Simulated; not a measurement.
# BS (doublet): trial inputs and their diagnosis at distance B1–S2 = 1.413 Å

3 inputs are run for BS (doublet) as typed; the log has to tell whether the result can be used and what must change.

Method: the settings change from run to run; program: unnamed code, Gaussian basis.

25 further runs of the same task are left out: 2 for a known fault of the program, 14 that didn't finish, 9 set aside as unsound or not needed.

## (1) The system

The geometry derives from a PBE0/def2-TZVP stationary point (not a proven minimum). One bond is set to the value named and the two fragments are kept rigid.

2 atoms, charge 0, spin multiplicity 2.

Atoms are counted from 1 here; the program's logs count them from 0.

Bond lengths: B1–S2 1.413 Å.

Geometry (Å):

```xyz
2
BS
B     0.00000    0.00000    0.00000
S     0.00000    0.00000    1.41300
```

## (2) Try 1

File in.yaml:

```yaml
crystal:
  periodic: [false, false, false]
  atoms:
    - {symbol: B, position_ang: [0.000000, 0.000000, 0.000000]}
    - {symbol: S, position_ang: [0.000000, 0.000000, 1.413000]}
basis:
  gaussian: {orbitals: def2-mTZVP}
magnetization: {spin_polarized: false, initial_magnetization: 1}
correlation: {method: sc_nevpt2, electrons: all, active_space: {window: {electrons: 3, orbitals: 2}, states: [{multiplicity: 2, weights: [0.5, 0.5, 1, 0.5]}]}}
```

On the command line:

```
$ dft run in.yaml --threads 1 --pin off --events-out ev --progress --plain --max-ram 2393MiB
```

Output:

```text
Functional definition: HF
  name "HF"
  cite "Fock, Z. Phys. 61, 126 (1930) doi:10.1007/BF01340294"
  parent pbe
  exchange = exact_x
  correlation = 0
620 factors; integrals over basis functions are off by at most 1.5e-7 eV
mean field evaluation 1: about -11485.5666 eV, gradient 1.1e1 eV
mean field evaluation 2: about -11485.5752 eV, gradient 1.1e1 eV
mean field evaluation 4: about -11486.6712 eV, gradient 2.2e0 eV
mean field evaluation 8: about -11486.7126 eV, gradient 1.6e-4 eV
mean field -11486.71259179 eV, -422.1289017749 hartree, gradient 3.0e-6 eV, S^2 0.750000; 0 other end points of the search recorded, 0 dependent functions left out
reference -11486.71259179 eV, -422.1289017749 hartree; 11, 10 occupied and 30, 31 virtual orbitals, 620 factors
Error: 4 states are sought, and the space of determinants holds 2 states of this symmetry and spin
```

Wall time 0.24 s (1 thread of Arm Neoverse V2, shared host).

What is wrong: The run stopped with an error. It says: «4 states are sought, and the space of determinants holds 2 states of this symmetry and spin». Cure: ask for fewer states or enlarge the space.

## (3) Try 2

File in.yaml:

```yaml
crystal:
  periodic: [false, false, false]
  atoms:
    - {symbol: B, position_ang: [0.000000, 0.000000, 0.000000]}
    - {symbol: S, position_ang: [0.000000, 0.000000, 1.413000]}
basis:
  gaussian: {orbitals: 6-31G}
magnetization: {spin_polarized: false, initial_magnetization: 1}
correlation: {active_space: {ras: {orbitals: [10, 1, 11], electrons: 41, max_holes: 2, max_particles: 2}, fixed_orbitals: true}}
```

Same command.

Output:

```text
Functional definition: HF
  name "HF"
  cite "Fock, Z. Phys. 61, 126 (1930) doi:10.1007/BF01340294"
  parent pbe
  exchange = exact_x
  correlation = 0
266 factors; integrals over basis functions are off by at most 1.1e-4 eV
mean field evaluation 1: about -11482.8268 eV, gradient 1.3e1 eV
mean field evaluation 2: about -11482.9715 eV, gradient 1.3e1 eV
mean field evaluation 4: about -11484.3161 eV, gradient 2.3e0 eV
mean field evaluation 8: about -11484.3735 eV, gradient 1.9e-1 eV
mean field -11484.37364782 eV, -422.0429471693 hartree, gradient 1.9e-6 eV, S^2 0.750000; 0 other end points of the search recorded, 0 dependent functions left out
reference -11484.37364782 eV, -422.0429471693 hartree; 11, 10 occupied and 11, 12 virtual orbitals, 266 factors
Error: 41 electrons in 22 orbitals form no window around the highest filled level of the reference
```

Wall time 0.12 s (1 thread of Arm Neoverse V2, shared host).

Diagnosis: The run stopped with an error. The electron count of the restricted space is wrong. To mend it, count the correlated electrons again.

## (4) Try 3

File in.yaml:

```yaml
crystal:
  periodic: [false, false, false]
  atoms:
    - {symbol: B, position_ang: [0.000000, 0.000000, 0.000000]}
    - {symbol: S, position_ang: [0.000000, 0.000000, 1.413000]}
basis:
  gaussian: {orbitals: def2-SVP}
magnetization: {spin_polarized: false, initial_magnetization: 1}
correlation: {method: ccsd_t, frozen_orbitals: {B: 0}}
```

Same command.

Output:

```text
Functional definition: HF
  name "HF"
  cite "Fock, Z. Phys. 61, 126 (1930) doi:10.1007/BF01340294"
  parent pbe
  exchange = exact_x
  correlation = 0
Error: "frozen_orbitals" has no count for S
```

Run time: 0.03 s. Hardware: 1 thread of Arm Neoverse V2, shared host.

What is wrong: The run was refused. The frozen-orbital counts are incomplete or too large. Fix: leave frozen_orbitals out, or give each element a count that its core has.

## (5) How the runs ended

```csv
try,level,ended,cause,time
1,"NEVPT2(3,2)/def2-mTZVP",stopped by an error,"4 states are sought, and the space of determinants holds 2 states of this symmetry and spin",0.24 s
2,CISD/6-31G,stopped by an error,the electron count of the restricted space is wrong,0.12 s
3,CCSD(T) on ROHF/def2-SVP,refused,the frozen-orbital counts are incomplete or too large,0.03 s
```

2 stopped by an error, 1 refused.
